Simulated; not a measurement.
Question: Sb2S3 in space group Pnma (No. 62; Pearson symbol oP20) is relaxed with DFT-LDA with PAW potentials. What lattice parameters of the conventional cell result?

Answer: a = 11.034 Å, b = 3.811 Å, c = 10.800 Å.

Question: Give the free coordinates with the occupied sites.

Answer: In one choice of origin and axes:

```json
[
 {"atom": "Sb", "site": "4c", "symmetry": ".m.", "x": "0.4792", "y": "0.2500", "z": "0.3257"},
 {"atom": "Sb", "site": "4c", "symmetry": ".m.", "x": "0.1560", "y": "0.2500", "z": "0.5328"},
 {"atom": "S", "site": "4c", "symmetry": ".m.", "x": "0.2877", "y": "0.2500", "z": "0.1931"},
 {"atom": "S", "site": "4c", "symmetry": ".m.", "x": "0.0499", "y": "0.7500", "z": "0.3728"},
 {"atom": "S", "site": "4c", "symmetry": ".m.", "x": "0.1256", "y": "0.2500", "z": "0.9417"}
]
```

Question: Is it a metal or does it have a gap at this level?

Answer: A gap of 1.09 eV.

Measured, for comparison: gap (eV) 1.73 [indirect, UV-vis, bulk at ambient condition; temperature not stated; as given in Phase transition mechanism and bandgap engineering of Sb2S3 at gigapascal pressures (2021), PMC9814834] against 1.09 (no spin–orbit coupling). The calculation is for a static lattice.

The LDA relaxation kept the symmetry of its start; of distortions, only those at the zone centre were tested. A crystal of weakly bound chains computed without a dispersion correction: the cell and the soft elastic constants depend strongly on that. Spin–orbit coupling is left out wherever it is not named.

Potentials: the later of the program's two PAW sets.
